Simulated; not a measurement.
With PBEsol (plane waves, PAW), Cs in the bcc (W type) structure (Im-3m) relaxes to a = 6.011 Å. Cs has 8 nearest neighbours from 5.21 Å (cubic).

Electronic character: metallic (no gap).

Measured, for comparison: a (Å) 6.039 [static lattice; 0 K; as given in Gábor I. Csonka, John P. Perdew, Adrienn Ruzsinszky et al., Physical Review B (2009), arXiv:0903.4037] against 6.011. The calculation is for a static lattice.

The cell was relaxed with PBEsol under the symmetry of its start. Scalar-relativistic: spin–orbit coupling is off unless named, which matters more the heavier the elements.

Potentials: the later of the program's two PAW sets.
